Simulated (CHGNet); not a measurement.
2H MoSe2

Computed with the machine-learned potential CHGNet-r²SCAN (trained on r²SCAN data).

Cell (relaxed at this level):

```cif
data_Mo2Se4
_chemical_formula_sum 'Mo2 Se4'
_space_group_name_H-M_alt 'P 1'
_space_group_IT_number 1
_cell_length_a 3.32428
_cell_length_b 3.32428
_cell_length_c 13.86824
_cell_angle_alpha 90.000
_cell_angle_beta 90.000
_cell_angle_gamma 120.000
loop_
_space_group_symop_operation_xyz
  'x, y, z'
loop_
_atom_site_label
_atom_site_type_symbol
_atom_site_fract_x
_atom_site_fract_y
_atom_site_fract_z
_atom_site_occupancy
Mo1 Mo 0.66667 0.33333 0.75000 1
Mo2 Mo 0.33333 0.66667 0.25000 1
Se1 Se 0.66667 0.33333 0.36921 1
Se2 Se 0.33333 0.66667 0.86921 1
Se3 Se 0.33333 0.66667 0.63079 1
Se4 Se 0.66667 0.33333 0.13079 1
```

```json
{
  "equilibrium_lattice_constant_a": "3.324 Å",
  "c axis length": "13.868 Å"
}
```

Measured, for comparison: lattice constant a 3.289 Å, lattice parameter c 12.927 Å (300 K, not corrected to a static lattice; as tabulated in arXiv:1605.07067). Computed (rounded) less measured: lattice constant a +1.1 %, lattice parameter c +7.3 %.

A machine-learned potential is trained on density-functional data: it inherits that level's misses and adds fitting errors of its own.

Note: this model's volume lies 10 % above that of the starting cell (a measured, published or database cell).
